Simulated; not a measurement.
# B2 (triplet): correlated methods under varied settings at distance B1–B2 = 3.501 Å

Aim: run B2 (triplet) at one geometry under a spread of methods and options, and see what each costs and gives.

The runs use an electronic-structure code, Gaussian basis; the settings change from run to run.

16 further runs of the same task are left out: 8 that didn't finish, 8 set aside as unsound or not needed.

### Step 1. What is computed

The geometry derives from a PBE0/def2-TZVP stationary point (not a proven minimum). One bond is set to the value named and the two fragments are kept rigid.

2 atoms, charge 0, spin multiplicity 3.

Atoms are counted from 1 here; the program's logs count them from 0.

No contacts short enough for the rule that draws bonds.

### Step 2. MRCISD+Q(relaxed)(2,7)/6-31G

in.yaml

```yaml
crystal:
  periodic: [false, false, false]
  atoms:
    - {symbol: B, position_ang: [0.000000, 0.000000, 0.000000]}
    - {symbol: B, position_ang: [0.000000, 0.000000, 3.501000]}
basis:
  gaussian: {orbitals: 6-31G}
magnetization: {spin_polarized: false, initial_magnetization: 2}
correlation: {method: fic_mrcisd_q_relaxed, electrons: valence, active_space: {window: {electrons: 2, orbitals: 7}}}
```

Run with:

```bash
$ dft run in.yaml --threads 1 --pin off --events-out ev --progress --plain --max-ram 2393MiB
```

The program printed, shortened:

```text
Functional definition: HF
  name "HF"
  cite "Fock, Z. Phys. 61, 126 (1930) doi:10.1007/BF01340294"
  parent pbe
[...]
252 factors; integrals over basis functions are off by at most 2.4e-4 eV
[...]
mean field -1334.46702820 eV, -49.0407587520 hartree, gradient 5.7e-6 eV, S^2 2.000000; 23 other end points of the search recorded, 0 dependent functions left out
reference -1334.38640419 eV, -49.0377958743 hartree; 6, 4 occupied and 12, 14 virtual orbitals, 252 factors
state -1334.55447122 eV, -49.0439722239 hartree
contracted CI cycle   1: correlation 0.00000000 eV, 0.0000000000 hartree, residual 7.29e0 eV
contracted CI cycle   2: correlation -1.99295786 eV, -0.0732398503 hartree, residual 2.33e0 eV
contracted CI cycle   3: correlation -2.16875019 eV, -0.0797000993 hartree, residual 8.41e-1 eV
contracted CI cycle   4: correlation -2.19146286 eV, -0.0805347745 hartree, residual 3.44e-1 eV
contracted CI cycle   5: correlation -2.19532663 eV, -0.0806767655 hartree, residual 1.51e-1 eV
contracted CI cycle   6: correlation -2.19611101 eV, -0.0807055909 hartree, residual 6.00e-2 eV
contracted CI cycle   7: correlation -2.19621258 eV, -0.0807093235 hartree, residual 2.04e-2 eV
contracted CI cycle   8: correlation -2.19622528 eV, -0.0807097902 hartree, residual 7.60e-3 eV
contracted CI cycle   9: correlation -2.19622783 eV, -0.0807098839 hartree, residual 4.97e-3 eV
contracted CI cycle  10: correlation -2.19622883 eV, -0.0807099207 hartree, residual 2.75e-3 eV
contracted CI cycle  11: correlation -2.19622913 eV, -0.0807099320 hartree, residual 1.17e-3 eV
contracted CI cycle  12: correlation -2.19622918 eV, -0.0807099336 hartree, residual 3.65e-4 eV
state -1334.55447122 eV, -49.0439722239 hartree; corrected -1336.99085139 eV, -49.1335075435 hartree
WARN: 3 active orbitals are nearly empty or full. The corrections depend on them more than the energy does, and are more stable in an active space without them
Total energy: -1336.99085139 eV, -49.1335075435 hartree
```

Run time: 2.5 s. Hardware: 1 thread of Arm Neoverse V1, shared host.

From the report: 14 determinants; active occupations 0.68, 0.68, 0.32, 0.32, 0.00, 0.00, 0.00. The report marks this result as in doubt.

### Step 3. CCSD on UHF/cc-pVDZ

in.yaml

```yaml
crystal:
  periodic: [false, false, false]
  atoms:
    - {symbol: B, position_ang: [0.000000, 0.000000, 0.000000]}
    - {symbol: B, position_ang: [0.000000, 0.000000, 3.501000]}
basis:
  gaussian: {orbitals: cc-pVDZ}
magnetization: {spin_polarized: true, initial_magnetization: 2}
hamiltonian: {pseudopotentials: {relativity: scalar}}
correlation: {method: ccsd, electrons: outside_noble_gas}
```

Launched as before.

The program printed, shortened:

```text
Functional definition: HF
  name "HF"
  cite "Fock, Z. Phys. 61, 126 (1930) doi:10.1007/BF01340294"
  parent pbe
[...]
266 factors; integrals over basis functions are off by at most 3.5e-4 eV
[...]
mean field -1335.37557578 eV, -49.0741472597 hartree, gradient 2.3e-6 eV, S^2 2.016552; 27 other end points of the search recorded, 0 dependent functions left out
determinant -1335.37557578 eV, -49.0741472597 hartree, with singles and doubles -1338.60412677 eV, -49.1927943204 hartree
determinant -1335.36162321 eV, -49.0736345124 hartree, with singles and doubles -1338.58912300 eV, -49.1922429419 hartree
determinant -1335.33416779 eV, -49.0726255441 hartree, with singles and doubles -1338.55049044 eV, -49.1908232214 hartree
determinant -1335.30176330 eV, -49.0714347012 hartree, with singles and doubles -1338.51624061 eV, -49.1895645635 hartree
[...]
determinant -1335.33416779 eV, -49.0726255441 hartree, with singles and doubles -1338.54978194 eV, -49.1907971847 hartree
determinant -1335.30176330 eV, -49.0714347012 hartree, with singles and doubles -1338.51563782 eV, -49.1895424114 hartree
determinant -1335.07313039 eV, -49.0630325966 hartree, with singles and doubles -1338.30806194 eV, -49.1819141386 hartree
determinant -1333.53400068 eV, -49.0064706234 hartree, with singles and doubles -1338.15331113 eV, -49.1762271513 hartree
2 core orbitals not correlated: weight in the atoms' cores, before any rotation towards them, 1.000 or more for the frozen orbitals, at most 0.000 for the correlated occupied ones
reference -1335.37557578 eV, -49.0741472597 hartree; 4, 2 occupied and 22, 24 virtual orbitals, 266 factors
second order -2.02474785 eV of doubles, -0.00000000 eV of singles
cycle   1  -3.22846467 eV  change   -8.7e-6 eV  update   3.3e-6
cycle   2  -3.22847063 eV  change   -6.0e-6 eV  update   2.3e-6
Total energy: -1338.60404640 eV, -49.1927913670 hartree
Relativity: scalar
```

It took 2.5 s on 1 thread of Arm Neoverse V1, shared host.

From the report: ⟨S²⟩ of the determinant 2.017 (pure triplet: 2.00); correlation -3.2285 eV; T1 0.015; largest double amplitude 0.10.

### Step 4. CASSCF(6,6)/6-31G*

in.yaml

```yaml
crystal:
  periodic: [false, false, false]
  atoms:
    - {symbol: B, position_ang: [0.000000, 0.000000, 0.000000]}
    - {symbol: B, position_ang: [0.000000, 0.000000, 3.501000]}
basis:
  gaussian: {orbitals: "6-31G*"}
magnetization: {spin_polarized: false, initial_magnetization: 2}
hamiltonian: {pseudopotentials: {relativity: none}}
correlation: {active_space: {window: {electrons: 6, orbitals: 6}}}
scf: {lower_state_search: off}
```

The command is unchanged.

The program printed:

```text
Functional definition: HF
  name "HF"
  cite "Fock, Z. Phys. 61, 126 (1930) doi:10.1007/BF01340294"
  parent pbe
  exchange = exact_x
  correlation = 0
these checks for a lower state are left out or cut short: stability, starts, cluster_reference, orbital_swaps, neighbouring_geometries, increment
278 factors; integrals over basis functions are off by at most 6.4e-4 eV
mean field evaluation 1: about -1332.4008 eV, gradient 2.8e0 eV
mean field evaluation 2: about -1332.4011 eV, gradient 2.8e0 eV
mean field evaluation 4: about -1332.5098 eV, gradient 2.6e-1 eV
mean field evaluation 8: about -1332.5103 eV, gradient 2.9e-2 eV
mean field evaluation 16: about -1332.5103 eV, gradient 1.2e-6 eV
mean field -1334.47342252 eV, -49.0409937390 hartree, gradient 9.7e-7 eV, S^2 2.000000; 0 other end points of the search recorded, 0 dependent functions left out
reference -1334.47342252 eV, -49.0409937390 hartree; 6, 4 occupied and 24, 26 virtual orbitals, 278 factors
state -1335.41445880 eV, -49.0755761846 hartree
Total energy: -1335.41445880 eV, -49.0755761846 hartree
Checks for a lower state left out: stability, starts, cluster_reference, orbital_swaps, neighbouring_geometries, increment
```

Run time: 0.22 s. Hardware: 1 thread of Arm Neoverse V1, shared host.

From the report: 400 determinants; active occupations 2.00, 1.89, 1.00, 1.00, 0.06, 0.06.

### Step 5. CCSD on ROHF/cc-pVDZ

in.yaml

```yaml
crystal:
  periodic: [false, false, false]
  atoms:
    - {symbol: B, position_ang: [0.000000, 0.000000, 0.000000]}
    - {symbol: B, position_ang: [0.000000, 0.000000, 3.501000]}
basis:
  gaussian: {orbitals: cc-pVDZ}
magnetization: {spin_polarized: false, initial_magnetization: 2}
correlation: {method: ccsd, electrons: all}
output: {forces: true}
```

Launched as before.

The program printed, shortened:

```text
Functional definition: HF
  name "HF"
  cite "Fock, Z. Phys. 61, 126 (1930) doi:10.1007/BF01340294"
  parent pbe
[...]
266 factors; integrals over basis functions are off by at most 3.5e-4 eV
[...]
mean field -1334.83929859 eV, -49.0544394364 hartree, gradient 5.4e-7 eV, S^2 2.000000; 25 other end points of the search recorded, 0 dependent functions left out
[...]
determinant -1334.83929859 eV, -49.0544394364 hartree, with singles and doubles -1338.29216665 eV, -49.1813299972 hartree
determinant -1334.82674646 eV, -49.0539781543 hartree, with singles and doubles -1338.27728456 eV, -49.1807830908 hartree
determinant -1334.79487422 eV, -49.0528068712 hartree, with singles and doubles -1338.23809785 eV, -49.1793430056 hartree
determinant -1334.76014471 eV, -49.0515305852 hartree, with singles and doubles -1338.20380794 eV, -49.1780828748 hartree
[...]
determinant -1334.76014471 eV, -49.0515305852 hartree, with singles and doubles -1338.20333338 eV, -49.1780654350 hartree
determinant -1334.52751262 eV, -49.0429815135 hartree, with singles and doubles -1337.99533742 eV, -49.1704217242 hartree
determinant -1333.07060138 eV, -48.9894410129 hartree, with singles and doubles -1337.84340677 eV, -49.1648383760 hartree
reference -1334.83929859 eV, -49.0544394364 hartree; 6, 4 occupied and 22, 24 virtual orbitals, 266 factors
second order -2.13988431 eV of doubles, -0.11874553 eV of singles
cycle   1  -3.45313030 eV  change   -5.8e-6 eV  update   4.1e-6
[...]
cycle   5  -3.45313321 eV  change   2.7e-10 eV  update   1.1e-8
[...]
Total energy: -1338.29243180 eV, -49.1813397414 hartree
Atom 0 at     0.000000     0.000000     0.000000 Å, force    -0.000000     0.000000     0.114662 eV/Å
Atom 1 at     0.000000     0.000000     3.501000 Å, force     0.000000    -0.000000    -0.114662 eV/Å
Dipole moment:    -0.000000     0.000000     0.092919 e Å
```

Run time: 4.3 s. Hardware: 1 thread of Arm Neoverse V1, shared host.

From the report: correlation -3.4531 eV; T1 0.018; largest double amplitude 0.10.

### Step 6. CCSDT on UHF/cc-pVDZ

in.yaml

```yaml
crystal:
  periodic: [false, false, false]
  atoms:
    - {symbol: B, position_ang: [0.000000, 0.000000, 0.000000]}
    - {symbol: B, position_ang: [0.000000, 0.000000, 3.501000]}
basis:
  gaussian: {orbitals: cc-pVDZ}
magnetization: {spin_polarized: true, initial_magnetization: 2}
correlation: {method: ccsdt, electrons: outside_noble_gas}
```

The command is unchanged.

The program printed, shortened:

```text
Functional definition: HF
  name "HF"
  cite "Fock, Z. Phys. 61, 126 (1930) doi:10.1007/BF01340294"
  parent pbe
[...]
482 factors; integrals over basis functions are off by at most 1.2e-7 eV
[...]
mean field -1335.02109461 eV, -49.0611203170 hartree, gradient 9.8e-7 eV, S^2 2.016577; 27 other end points of the search recorded, 0 dependent functions left out
determinant -1335.02109461 eV, -49.0611203170 hartree, with singles and doubles -1338.25047553 eV, -49.1797978770 hartree
determinant -1335.00713323 eV, -49.0606072459 hartree, with singles and doubles -1338.23547220 eV, -49.1792465149 hartree
determinant -1334.97968778 eV, -49.0595986441 hartree, with singles and doubles -1338.19684986 eV, -49.1778271701 hartree
determinant -1334.94726588 eV, -49.0584071612 hartree, with singles and doubles -1338.16258294 eV, -49.1765678839 hartree
[...]
determinant -1334.97968778 eV, -49.0595986441 hartree, with singles and doubles -1338.19613940 eV, -49.1778010609 hartree
determinant -1334.94726588 eV, -49.0584071612 hartree, with singles and doubles -1338.16197683 eV, -49.1765456097 hartree
determinant -1334.71842047 eV, -49.0499972476 hartree, with singles and doubles -1337.95420771 eV, -49.1689102352 hartree
determinant -1333.18044658 eV, -48.9934777498 hartree, with singles and doubles -1337.79971139 eV, -49.1632326003 hartree
2 core orbitals not correlated: weight in the atoms' cores, before any rotation towards them, 1.000 or more for the frozen orbitals, at most 0.000 for the correlated occupied ones
reference -1335.02109461 eV, -49.0611203170 hartree; 4, 2 occupied and 22, 24 virtual orbitals, 482 factors
second order -2.02496472 eV of doubles, -0.00000000 eV of singles
cycle   1  -2.72117862 eV  change   -7.0e-1 eV  update   9.0e-2
[...]
cycle  34  -3.34541336 eV  change   -7.9e-9 eV  update   5.1e-7
Total energy: -1338.36650796 eV, -49.1840619903 hartree
```

Run time: 6 s. Hardware: 1 thread of Arm Neoverse V1, shared host.

From the report: ⟨S²⟩ of the determinant 2.017 (pure triplet: 2.00); correlation -3.3454 eV; T1 0.053; largest double amplitude 0.44.

[end of part 1 of 2]
